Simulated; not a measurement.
**AlBH2 (singlet): correlated methods under varied settings at angle Al2–B1–H3 = 180.0°**

Aim: run AlBH2 (singlet) at one geometry under a spread of methods and options, and see what each costs and gives.

The runs use an electronic-structure code, Gaussian basis; the settings change from run to run.

6 further runs of the same task are left out: 1 for a mislabelled method, 4 that didn't finish, 1 set aside as unsound or not needed.

### Step 1. What is computed

The geometry derives from a PBE0/def2-TZVP stationary point (not a proven minimum). One angle is set to the value named; bond lengths are kept.

4 atoms, charge 0, spin multiplicity 1.

Atoms are counted from 1 here; the program's logs count them from 0.

Bond lengths: B1–Al2 2.055 Å, B1–H3 1.197 Å, Al2–H4 1.595 Å. Angles: Al2–B1–H3 180.0°, B1–Al2–H4 128.5°.

### Step 2. MP2 on RHF/6-31G

Contents of in.yaml:

```yaml
crystal:
  periodic: [false, false, false]
  atoms:
    - {symbol: B, position_ang: [0.000000, 0.285752, 1.411356]}
    - {symbol: Al, position_ang: [0.000000, -0.077706, -0.611176]}
    - {symbol: H, position_ang: [0.000000, 0.497497, 2.589653]}
    - {symbol: H, position_ang: [0.000000, -1.482324, -1.367068]}
basis:
  gaussian: {orbitals: 6-31G}
magnetization: {spin_polarized: false}
hamiltonian: {pseudopotentials: {relativity: scalar}}
correlation: {method: mp2, electrons: valence}
output: {forces: true}
```

Started as:

```bash
$ dft run in.yaml --threads 1 --pin off --events-out ev --progress --plain --max-ram 2393MiB
```

The log of the run:

```text
Functional definition: HF
  name "HF"
  cite "Fock, Z. Phys. 61, 126 (1930) doi:10.1007/BF01340294"
  parent pbe
  exchange = exact_x
  correlation = 0
328 factors; integrals over basis functions are off by at most 2.5e-4 eV
mean field evaluation 1: about -7290.7982 eV, gradient 1.0e1 eV
mean field evaluation 2: about -7290.7996 eV, gradient 1.0e1 eV
mean field evaluation 4: about -7291.6213 eV, gradient 1.5e0 eV
mean field evaluation 8: about -7291.6546 eV, gradient 1.4e-3 eV
mean field evaluation 16: about -7290.9681 eV, gradient 1.4e-4 eV
mean field evaluation 32: about -7291.2567 eV, gradient 3.8e0 eV
mean field -7291.65456399 eV, -267.9633627655 hartree, gradient 9.3e-6 eV, S^2 0.000000; 6 other end points of the search recorded, 0 dependent functions left out; unrestricted orbitals would lower it
mean field evaluation 64: about -7292.7067 eV, gradient 1.5e-3 eV
unrestricted determinant -7292.70672166 eV, -268.0020288469 hartree, S^2 1.0236
6 core orbitals not correlated: weight in the atoms' cores, before any rotation towards them, 1.000 or more for the frozen orbitals, at most 0.000 for the correlated occupied ones
reference -7291.65456399 eV, -267.9633627655 hartree; 4, 4 occupied and 16, 16 virtual orbitals, 328 factors
second order -2.35166480 eV of doubles, -0.00000000 eV of singles
the calculation of the forces begins
Total energy: -7294.00622879 eV, -268.0497848530 hartree
Relativity: scalar
Atom 0 at     0.000000     0.285752     1.411356 Å, force    -0.000000    -1.095333    -0.024473 eV/Å
Atom 1 at     0.000000    -0.077706    -0.611176 Å, force     0.000000     0.455759     0.432390 eV/Å
Atom 2 at     0.000000     0.497497     2.589653 Å, force     0.000000     0.697794    -0.253504 eV/Å
Atom 3 at     0.000000    -1.482324    -1.367068 Å, force    -0.000000    -0.058220    -0.154413 eV/Å
Dipole moment:    -0.000000    -0.003599     0.102206 e Å
```

Wall time 1 s (1 thread of Intel Xeon Platinum 8259CL at 2.50GHz, shared host).

### Step 3. HF/6-31G

in.yaml, as its differences from that of step 2:

```diff
@@ -10,4 +10,3 @@
 magnetization: {spin_polarized: false}
-hamiltonian: {pseudopotentials: {relativity: scalar}}
-correlation: {method: mp2, electrons: valence}
-output: {forces: true}
+hamiltonian: {xc: hf}
+output: {forces: true, orbitals: {seedname: orbitals}}
```

The command is unchanged.

The log of the run (excerpt; [...] marks lines left out):

```text
Functional definition: HF
  name "HF"
  cite "Fock, Z. Phys. 61, 126 (1930) doi:10.1007/BF01340294"
  parent pbe
[...]
328 factors; integrals over basis functions are off by at most 2.5e-4 eV
[...]
mean field -7280.69502301 eV, -267.5606070632 hartree, gradient 2.3e-5 eV, S^2 0.000000; 3 other end points of the search recorded, 0 dependent functions left out
[...]
reference -7280.69502301 eV, -267.5606070632 hartree; 10, 10 occupied and 16, 16 virtual orbitals, 328 factors
Total energy: -7280.69502301 eV, -267.5606070632 hartree
Atom 0 at     0.000000     0.285752     1.411356 Å, force    -0.000000    -1.303415     0.225195 eV/Å
Atom 1 at     0.000000    -0.077706    -0.611176 Å, force     0.000000     0.516337     0.447215 eV/Å
Atom 2 at     0.000000     0.497497     2.589653 Å, force     0.000000     0.752617    -0.646310 eV/Å
Atom 3 at     0.000000    -1.482324    -1.367068 Å, force     0.000000     0.034462    -0.026100 eV/Å
Dipole moment:    -0.000000    -0.060727     0.260481 e Å
```

Run time: 0.7 s. Hardware: 1 thread of Intel Xeon Platinum 8259CL at 2.50GHz, shared host.

### Step 4. CISD/aug-cc-pVDZ

in.yaml, as its differences from that of step 3:

```diff
@@ -8,5 +8,3 @@
 basis:
-  gaussian: {orbitals: 6-31G}
-magnetization: {spin_polarized: false}
-hamiltonian: {xc: hf}
-output: {forces: true, orbitals: {seedname: orbitals}}
+  gaussian: {orbitals: aug-cc-pVDZ}
+correlation: {active_space: {ras: {orbitals: [4, 0, 58], electrons: 8, max_holes: 2, max_particles: 2}, fixed_orbitals: true}}
```

Launched as before.

The log of the run:

```text
Functional definition: HF
  name "HF"
  cite "Fock, Z. Phys. 61, 126 (1930) doi:10.1007/BF01340294"
  parent pbe
  exchange = exact_x
  correlation = 0
671 factors; integrals over basis functions are off by at most 4.5e-4 eV
mean field evaluation 1: about -7280.9555 eV, gradient 1.1e1 eV
mean field evaluation 2: about -7280.9549 eV, gradient 1.1e1 eV
mean field evaluation 4: about -7281.8252 eV, gradient 1.4e0 eV
mean field evaluation 8: about -7281.8410 eV, gradient 1.1e-3 eV
mean field evaluation 16: about -7281.1820 eV, gradient 4.7e-5 eV
mean field evaluation 32: about -7281.1830 eV, gradient 3.7e-2 eV
mean field -7281.84102612 eV, -267.6027219009 hartree, gradient 2.9e-6 eV, S^2 0.000000; 7 other end points of the search recorded, 0 dependent functions left out
reference -7281.84102612 eV, -267.6027219009 hartree; 10, 10 occupied and 58, 58 virtual orbitals, 671 factors
state -7286.29151474 eV, -267.7662743409 hartree
Total energy: -7286.29151474 eV, -267.7662743409 hartree
```

Wall time 3.7 s (1 thread of Intel Xeon Platinum 8259CL at 2.50GHz, shared host).

From the report: 42,301 determinants.

### Step 5. CCSDT(Q)/B/6-31G

in.yaml, as its differences from that of step 4:

```diff
@@ -8,3 +8,5 @@
 basis:
-  gaussian: {orbitals: aug-cc-pVDZ}
-correlation: {active_space: {ras: {orbitals: [4, 0, 58], electrons: 8, max_holes: 2, max_particles: 2}, fixed_orbitals: true}}
+  gaussian: {orbitals: 6-31G}
+magnetization: {spin_polarized: false}
+hamiltonian: {xc: {name: B3LYP}}
+correlation: {method: ccsdt_q_b, electrons: outside_noble_gas}
```

Same command.

The log of the run (excerpt; [...] marks lines left out):

```text
Functional definition: B3LYP
  name "B3LYP"
  cite "Stephens, Devlin, Chabalowski & Frisch, J. Phys. Chem. 98, 11623 (1994) doi:10.1021/j100096a001"
  cite "Becke, Phys. Rev. A 38, 3098 (1988) doi:10.1103/PhysRevA.38.3098"
  cite "Lee, Yang & Parr, Phys. Rev. B 37, 785 (1988) doi:10.1103/PhysRevB.37.785"
  cite "Vosko, Wilk & Nusair, Can. J. Phys. 58, 1200 (1980) doi:10.1139/p80-159"
[...]
550 factors; integrals over basis functions are off by at most 1.4e-7 eV
[...]
mean field -7301.08910466 eV, -268.3100757405 hartree, gradient 1.3e-6 eV, S^2 0.000000; 5 other end points of the search recorded, 0 dependent functions left out; unrestricted orbitals would lower it
[...]
unrestricted determinant -7281.74740393 eV, -267.5992813486 hartree, S^2 1.0235
6 core orbitals not correlated: weight in the atoms' cores, before any rotation towards them, 1.000 or more for the frozen orbitals, at most 0.000 for the correlated occupied ones
reference -7280.43699234 eV, -267.5511246112 hartree; 4, 4 occupied and 16, 16 virtual orbitals, 550 factors
second order -2.57843379 eV of doubles, -0.15526262 eV of singles
cycle   1  -3.12199589 eV  change   -4.0e-1 eV  update   9.9e-2
[...]
cycle  21  -3.63223156 eV  change    1.6e-7 eV  update   5.8e-7
perturbative correction -0.01202942 eV, -0.0004420731 hartree
Total energy: -7284.08125333 eV, -267.6850487322 hartree
```

Wall time 3.2 s (1 thread of Intel Xeon Platinum 8259CL at 2.50GHz, shared host).

From the report: correlation -3.6443 eV; T1 0.015; largest double amplitude 0.31. The orbitals are Kohn-Sham ones, so correlation energy and T1 don't compare with those on Hartree-Fock orbitals.

### Step 6. CCSDT(Q)/6-31G

in.yaml, as its differences from that of step 5:

```diff
@@ -10,3 +10,4 @@
 magnetization: {spin_polarized: false}
-hamiltonian: {xc: {name: B3LYP}}
-correlation: {method: ccsdt_q_b, electrons: outside_noble_gas}
+hamiltonian: {xc: {name: PBE0}}
+correlation: {method: ccsdt_q, electrons: valence}
+scf: {lower_state_search: off}
```

Same command.

The log of the run (excerpt; [...] marks lines left out):

```text
Functional definition: PBE0
  name "PBE0"
  cite "Adamo & Barone, J. Chem. Phys. 110, 6158 (1999) doi:10.1063/1.478522"
  cite "Perdew, Burke & Ernzerhof, Phys. Rev. Lett. 77, 3865 (1996) doi:10.1103/PhysRevLett.77.3865"
  parent pbe
[...]
550 factors; integrals over basis functions are off by at most 1.4e-7 eV
[...]
mean field -7296.01983292 eV, -268.1237834400 hartree, gradient 9.8e-6 eV, S^2 0.000000; 0 other end points of the search recorded, 0 dependent functions left out
6 core orbitals not correlated: weight in the atoms' cores, before any rotation towards them, 1.000 or more for the frozen orbitals, at most 0.000 for the correlated occupied ones
reference -7280.48670552 eV, -267.5529515368 hartree; 4, 4 occupied and 16, 16 virtual orbitals, 550 factors
second order -2.55765062 eV of doubles, -0.12124340 eV of singles
cycle   1  -3.08753846 eV  change   -4.1e-1 eV  update   9.8e-2
[...]
cycle  21  -3.59618287 eV  change   -3.5e-7 eV  update   7.0e-7
perturbative correction -0.01179229 eV, -0.0004333588 hartree
Total energy: -7284.09468069 eV, -267.6855421787 hartree
Checks for a lower state left out: stability, starts, cluster_reference, orbital_swaps, neighbouring_geometries, increment
```

Wall time 1.8 s (1 thread of Intel Xeon Platinum 8259CL at 2.50GHz, shared host).

From the report: correlation -3.6080 eV; T1 0.013; largest double amplitude 0.31. The orbitals are Kohn-Sham ones, so correlation energy and T1 don't compare with those on Hartree-Fock orbitals.

### Step 7. CCSDT(Q)/B/6-31G

in.yaml, as its differences from that of step 6:

```diff
@@ -9,5 +9,4 @@
   gaussian: {orbitals: 6-31G}
-magnetization: {spin_polarized: false}
-hamiltonian: {xc: {name: PBE0}}
-correlation: {method: ccsdt_q, electrons: valence}
-scf: {lower_state_search: off}
+magnetization: {spin_polarized: true, initial_magnetization: 0}
+hamiltonian: {xc: {name: B3LYP}, pseudopotentials: {relativity: scalar}}
+correlation: {method: ccsdt_q_b, electrons: outside_noble_gas}
```

Launched as before.

The log of the run (excerpt; [...] marks lines left out):

```text
Functional definition: B3LYP
  name "B3LYP"
  cite "Stephens, Devlin, Chabalowski & Frisch, J. Phys. Chem. 98, 11623 (1994) doi:10.1021/j100096a001"
  cite "Becke, Phys. Rev. A 38, 3098 (1988) doi:10.1103/PhysRevA.38.3098"
  cite "Lee, Yang & Parr, Phys. Rev. B 37, 785 (1988) doi:10.1103/PhysRevB.37.785"
  cite "Vosko, Wilk & Nusair, Can. J. Phys. 58, 1200 (1980) doi:10.1139/p80-159"
[...]
550 factors; integrals over basis functions are off by at most 1.4e-7 eV
[...]
mean field -7312.43159140 eV, -268.7269044396 hartree, gradient 2.1e-6 eV, S^2 1.007558; 10 other end points of the search recorded, 0 dependent functions left out
6 core orbitals not correlated: weight in the atoms' cores, before any rotation towards them, 1.000 or more for the frozen orbitals, at most 0.000 for the correlated occupied ones
reference -7292.24891837 eV, -267.9852048861 hartree; 4, 4 occupied and 16, 16 virtual orbitals, 550 factors
second order -2.06236014 eV of doubles, -0.17999419 eV of singles
cycle   1  -2.60875495 eV  change   -3.7e-1 eV  update   7.0e-2
[...]
cycle   8  -3.18926755 eV  change   -1.5e-7 eV  update   4.5e-8
perturbative correction -0.03996045 eV, -0.0014685193 hartree
WARN: the results are in doubt because among natural orbitals full CI differs from the method by +0.568 eV
Total energy: -7295.47814637 eV, -268.1038768262 hartree
Relativity: scalar
In doubt: among natural orbitals full CI differs from the method by +0.568 eV
```

It took 21 s on 1 thread of Intel Xeon Platinum 8259CL at 2.50GHz, shared host.

From the report: ⟨S²⟩ of the determinant 1.008 (pure singlet: 0.00); correlation -3.2292 eV; T1 0.019; largest double amplitude 0.76. The determinant is far from a pure spin state, so its energy mixes those of several spin states (harmless only where they are near-degenerate, as at dissociation). The orbitals are Kohn-Sham ones, so correlation energy and T1 don't compare with those on Hartree-Fock orbitals. Mind the lines of doubt at the end of the log.

### Step 8. The runs in one table

Where basis and cores are those of an earlier FCI/6-31G run (-7284.1408 eV), and the state is the same kind, the miss against it is given. † marks a result that the program doubts.

```csv
level,correlated,functions,energy (eV),from FCI (meV),time
MP2 on RHF/6-31G (relativity set),valence,26,-7294.0062,,1 s
HF/6-31G,,26,-7280.6950,3445.8,0.7 s
CISD/aug-cc-pVDZ,outside noble gas,68,-7286.2915,,3.7 s
CCSDT(Q)/B/6-31G (on B3LYP orbitals),outside noble gas,26,-7284.0813,59.6,3.2 s
CCSDT(Q)/6-31G (on PBE0 orbitals),valence,26,-7284.0947,46.2,1.8 s
"CCSDT(Q)/B/6-31G (on B3LYP orbitals, relativity set) †",outside noble gas,26,-7295.4781,,21 s
```

### Step 9. Outcome

| quantity | value |
| --- | --- |
| runs | 6 |
| quickest | HF/6-31G, 0.7 s |
| slowest | CCSDT(Q)/B/6-31G (on B3LYP orbitals, relativity set) †, 21 s |

What this shows: Total energies in different bases, with other cores or another treatment of relativity can't be set against each other. CCSDT(Q)/B/6-31G (on B3LYP orbitals, relativity set) † took 30 times as long as HF/6-31G; the jobs differ in more than the method. Among the correlated runs with a miss given, it spans +46 to +60 meV. Hartree-Fock, CASSCF and CASCI lack dynamic correlation by design. Cores frozen from Kohn-Sham orbitals shift the total energy.
